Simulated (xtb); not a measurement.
xtb input (GFN2-xTB):

```bash
xtb mol.xyz --gfn 2 --ohess tight --chrg 0 --uhf 1
```
mol.xyz:
```
8

S      0.02295366     0.16851511     1.52049185
C     -0.02088068     1.39469316     0.40003024
C     -0.03114454    -1.07867927     0.32888500
C     -0.02393135     0.91304108    -0.90789647
C      0.00292218    -0.54060291    -0.91792242
H     -0.00695917     2.44587556     0.65924277
H     -0.03077799    -2.13792102     0.63794269
H     -0.00134073    -1.12091632    -1.82656984
```

Output:

```
-----------------------------------------------------------
     |                   =====================                   |
     |                           x T B                           |
     |                   =====================                   |
     |                         S. Grimme                         |
     |          Mulliken Center for Theoretical Chemistry        |
     |                    University of Bonn                     |
      -----------------------------------------------------------

   xtb is free software: you can redistribute it and/or modify it under
   the terms of the GNU Lesser General Public License as published by
   the Free Software Foundation, either version 3 of the License, or
   (at your option) any later version.

   xtb is distributed in the hope that it will be useful,
   but WITHOUT ANY WARRANTY; without even the implied warranty of
   MERCHANTABILITY or FITNESS FOR A PARTICULAR PURPOSE.  See the
   GNU Lesser General Public License for more details.

   Cite this work as:
   * C. Bannwarth, E. Caldeweyher, S. Ehlert, A. Hansen, P. Pracht,
     J. Seibert, S. Spicher, S. Grimme, WIREs Comput. Mol. Sci., 2020, 11,
     e01493. DOI: 10.1002/wcms.1493

   for GFN2-xTB:
   * C. Bannwarth, S. Ehlert and S. Grimme., J. Chem. Theory Comput., 2019,
     15, 1652-1671. DOI: 10.1021/acs.jctc.8b01176
   for GFN1-xTB:
   * S. Grimme, C. Bannwarth, P. Shushkov, J. Chem. Theory Comput., 2017,
     13, 1989-2009. DOI: 10.1021/acs.jctc.7b00118
   for GFN0-xTB:
   * P. Pracht, E. Caldeweyher, S. Ehlert, S. Grimme, ChemRxiv, 2019, preprint.
     DOI: 10.26434/chemrxiv.8326202.v1
   for GFN-FF:
   * S. Spicher and S. Grimme, Angew. Chem. Int. Ed., 2020, 59, 15665-15673.
     DOI: 10.1002/anie.202004239

   for ALPB and GBSA implicit solvation:
   * S. Ehlert, M. Stahn, S. Spicher, S. Grimme, J. Chem. Theory Comput.,
     2021, 17, 4250-4261. DOI: 10.1021/acs.jctc.1c00471

   for ddCOSMO and CPCM-X implicit solvation:
   * M. Stahn, S. Ehlert, S. Grimme, J. Phys. Chem. A,
     2023, XX, XXXX-XXXX. DOI: 10.1021/acs.jpca.3c04382

   for DFT-D4:
   * E. Caldeweyher, C. Bannwarth and S. Grimme, J. Chem. Phys., 2017,
     147, 034112. DOI: 10.1063/1.4993215
   * E. Caldeweyher, S. Ehlert, A. Hansen, H. Neugebauer, S. Spicher,
     C. Bannwarth and S. Grimme, J. Chem. Phys., 2019, 150, 154122.
     DOI: 10.1063/1.5090222
   * E. Caldeweyher, J.-M. Mewes, S. Ehlert and S. Grimme, Phys. Chem. Chem. Phys.
     2020, 22, 8499-8512. DOI: 10.1039/D0CP00502A

   for sTDA-xTB:
   * S. Grimme and C. Bannwarth, J. Chem. Phys., 2016, 145, 054103.
     DOI: 10.1063/1.4959605

   in the mass-spec context:
   * V. Asgeirsson, C. Bauer and S. Grimme, Chem. Sci., 2017, 8, 4879.
[...]
   center of mass at/Å    :       -0.0106013       0.1435683       0.4351305
  moments of inertia/u·Å² :        0.6049843E+02   0.8881802E+02   0.1493164E+03
rotational constants/cm⁻¹ :        0.2786458E+00   0.1897997E+00   0.1128987E+00

 * 7 selected distances

     #   Z          #   Z                                           value/Å
     1  16 S        3   6 C                                       1.7269245 (max)
Molecule has the following symmetry elements: (sigma)
It seems to be the Cs point group
     2   6 C        4   6 C                                       1.3246757
     3   6 C        5   6 C                                       1.3599647
     4   6 C        5   6 C                                       1.4013582
     2   6 C        6   1 H                                       1.0684692 (min)
     3   6 C        7   1 H                                       1.0724927
     5   6 C        8   1 H                                       1.0735290

 * 3 distinct bonds (by element types)

   Z      Z             #   av. dist./Å        max./Å        min./Å
   1 H    6 C           3     1.0714970     1.0735290     1.0684692
   6 C    6 C           3     1.3619995     1.4013582     1.3246757
   6 C   16 S           1     1.7269245     1.7269245     1.7269245

           -------------------------------------------------
          |               Frequency Printout                |
           -------------------------------------------------
 projected vibrational frequencies (cm⁻¹)
eigval :       -0.00    -0.00     0.00     0.00     0.00     0.00
eigval :      377.41   496.48   566.45   685.88   713.62   731.20
eigval :      734.19   817.17   836.88  1041.78  1064.34  1119.44
eigval :     1298.04  1428.77  1553.51  3141.45  3153.15  3193.28
 reduced masses (amu)
   1: 11.58   2: 27.27   3: 17.12   4: 17.10   5: 13.82   6: 17.82   7: 13.69   8: 10.95
   9: 21.03  10: 16.29  11:  3.08  12:  2.29  13: 12.14  14:  3.30  15: 13.68  16:  3.36
  17:  1.75  18:  4.78  19:  9.43  20: 11.59  21: 11.68  22:  1.80  23:  1.93  24:  1.91
 IR intensities (km·mol⁻¹)
   1:  0.12   2:  0.07   3:  0.01   4:  0.01   5:  0.10   6:  0.05   7:  0.08   8:  0.85
   9:  0.55  10:  6.05  11:  0.03  12: 24.38  13: 19.49  14:  2.10  15:  3.01  16:  0.01
  17:  0.89  18:  4.22  19: 16.93  20: 10.90  21: 12.82  22:  4.51  23: 11.02  24:  0.85
 Raman intensities (Ä⁴*amu⁻¹)
   1:  0.00   2:  0.00   3:  0.00   4:  0.00   5:  0.00   6:  0.00   7:  0.00   8:  0.00
   9:  0.00  10:  0.00  11:  0.00  12:  0.00  13:  0.00  14:  0.00  15:  0.00  16:  0.00
  17:  0.00  18:  0.00  19:  0.00  20:  0.00  21:  0.00  22:  0.00  23:  0.00  24:  0.00
 output can be read by thermo (or use thermo option).
 writing <g98.out> molden fake output.
 recommended (thermochemical) frequency scaling factor: 1.0
           -------------------------------------------------
          |             Thermodynamic Functions             |
           -------------------------------------------------

cs  symmetry found (for desy threshold:  0.10E+00) used in thermo

          ...................................................
          :                      SETUP                      :
          :.................................................:
          :  # frequencies                          18      :
          :  # imaginary freq.                       0      :
          :  linear?                             false      :
          :  only rotor calc.                    false      :
          :  symmetry                               cs      :
          :  rotational number                       1      :
          :  scaling factor                  1.0000000      :
          :  rotor cutoff                   50.0000000 cm⁻¹ :
          :  imag. cutoff                  -20.0000000 cm⁻¹ :
          :.................................................:

    mode    ω/cm⁻¹     T·S(HO)/kcal·mol⁻¹    T·S(FR)/kcal·mol⁻¹   T·S(vib)
   ------------------------------------------------------------------------
   ------------------------------------------------------------------------

   temp. (K)  partition function   enthalpy   heat capacity  entropy
                                   cal/mol     cal/K/mol   cal/K/mol   J/K/mol
 298.15  VIB   1.69                  885.553      9.507      4.016
         ROT  0.684E+05              888.752      2.981     25.106
         INT  0.116E+06             1774.305     12.488     29.122
         TR   0.733E+27             1481.254      4.968     39.150
         TOT                        3255.5594    17.4562    68.2711   285.6464
Note: The following floating-point exceptions are signalling: IEEE_UNDERFLOW_FLAG IEEE_DENORMAL
normal termination of xtb

       T/K    H(0)-H(T)+PV         H(T)/Eh          T*S/Eh         G(T)/Eh
   ------------------------------------------------------------------------
    298.15    0.518806E-02    0.574790E-01    0.324378E-01    0.250411E-01
   ------------------------------------------------------------------------

         :::::::::::::::::::::::::::::::::::::::::::::::::::::
         ::                  THERMODYNAMIC                  ::
         :::::::::::::::::::::::::::::::::::::::::::::::::::::
         :: total free energy         -13.180925946129 Eh   ::
         ::.................................................::
         :: total energy              -13.205967081930 Eh   ::
         :: zero point energy           0.052290888659 Eh   ::
         :: G(RRHO) w/o ZPVE           -0.027249752857 Eh   ::
         :: G(RRHO) contrib.            0.025041135802 Eh   ::
         :::::::::::::::::::::::::::::::::::::::::::::::::::::

optimized geometry written to: xtbopt.xyz

           -------------------------------------------------
          | TOTAL ENERGY              -13.205967081930 Eh   |
          | TOTAL ENTHALPY            -13.148488129131 Eh   |
          | TOTAL FREE ENERGY         -13.180925946129 Eh   |
          | GRADIENT NORM               0.000234566297 Eh/α |
          | HOMO-LUMO GAP               2.759187235343 eV   |
           -------------------------------------------------

------------------------------------------------------------------------
------------------------------------------------------------------------
 total:
 SCF:
 ANC optimizer:
 analytical hessian:
```
